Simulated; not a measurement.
For HfO₂ (P2₁/c, No. 14), PBEsol (plane waves, PAW) gives:

| Item | Result |
|---|---|
| cohesive energy | 8.18 eV/atom |
| band gap | 3.97 eV |

Problem. What does r²SCAN (plane waves, PAW) give for the same quantities?

Solution. 
- cohesive energy: 7.82 eV/atom (drops by 0.36 eV/atom)
- band gap: 4.60 eV (goes up by 0.63 eV)

For comparison: band gap 5.7 eV (measured, temperature not stated, no zero-point or thermal correction, our sources range from 5.70 to 5.84; as tabulated in Choudhary et al. (2018), arXiv:1804.01032).

Changes are worked out from the printed values.

Unless a cell is named, each level is at its own relaxed cell (PBEsol 11.43, r²SCAN 11.54 Å³/atom).

Levels without +SOC leave out spin–orbit coupling, which shifts energies and cells of such heavy elements.

Spin–orbit coupling is included only where a level's name says +SOC; with heavier elements it mostly lowers gaps and can invert bands. Density-functional gaps are differences of (generalised) Kohn–Sham levels.

Caveats: the relaxation could not lower the start's symmetry, so the cell can be a saddle point above a distorted one (PBEsol, r²SCAN). The program's density-functional and Hartree–Fock values are scalar-relativistic unless marked +SOC, with PAW data made under PBE.
